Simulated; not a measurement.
**Question.** LaAlO₃ (cubic perovskite, Pm-3m) is relaxed with plane-wave PAW LDA. What lattice parameters of the conventional cell result?

**Answer.** a = 3.738 Å.

**Question.** Is it a metal or does it have a gap at this level?

**Answer.** A gap of 3.52 eV, indirect.

Measured, for comparison: a (Å) 3.810 [high temperature; as given in Fedwa El-Mellouhi, Edward N. Brothers, Melissa J. Lucero et al., Physical Review B (2013), arXiv:1211.6371] against 3.738. The calculation is for a static lattice.

This is a known high-temperature phase of the composition, computed here at zero pressure and temperature. The LDA relaxation kept the symmetry of its start. At this level the phase is dynamically unstable (imaginary phonons). Spin–orbit coupling is left out wherever it is not named.

Potentials: the earlier of the program's two PAW sets. The files were generated under PBE; for other functionals the program regenerates the frozen cores, and for LDA and PBEsol the local potential too.
